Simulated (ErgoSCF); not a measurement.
**NCO (nco radical) at UHF/3-21G**

Wanted: a single-point energy of NCO (nco radical). 

Program for the calculation: ErgoSCF 3.8.

1 further run of the same task is left out (it didn't finish).

## 1. The system as given

The species is NCO (3 atoms), meant as a doublet with charge 0. As SMILES, `[N]=C=O`. The shape is that of a PBE0-D4/def2-TZVP optimisation.

Bond lengths: N1–C2 1.222 Å, C2–O3 1.171 Å. Angles: N1–C2–O3 180.0°.

## 2. The energy at UHF/3-21G

Input file input.ego:

```
set_nthreads(1)
molecule_inline
N      1.82963283     0.79954312     1.09452937
C     -0.02607822    -0.01133836    -0.01568473
O     -1.80355461    -0.78820477    -1.07903362
EOF
spin_polarization = 1
scf.output_mulliken_pop = 1
basis = "3-21G"
scf.use_diagonalization = 1
tmpdir = "."
scf.max_number_of_iterations = 120
run "HF"
```

The basis set 3-21G is read from a file made from the Basis Set Exchange's data (not shown).

Launch:

```bash
$ ergo input.ego
```

Q: Predict the results. Wanted: total energy; dipole moment; ⟨S²⟩.

Computed results:

At UHF/3-21G:

```
     quantity          value
 total energy  -166.18109 Eh
dipole moment         0.96 D
         ⟨S²⟩          0.892
```

In words: ⟨S²⟩ is 0.89 where a pure doublet has 0.75: the reference is spin-contaminated. Experiment gives 0.64 D for the dipole moment (NIST CCCBDB), so the computed value is 0.32 D (49 %) too high.

**Sources of the measured values.**

From NIST CCCBDB, for the gas: dipole moment 0.64 D.

Cost: the ErgoSCF run behind this (3 atoms in its input) needed 1.5 s on one thread of Arm Neoverse V1. The host was shared with other jobs, which can slow a run.
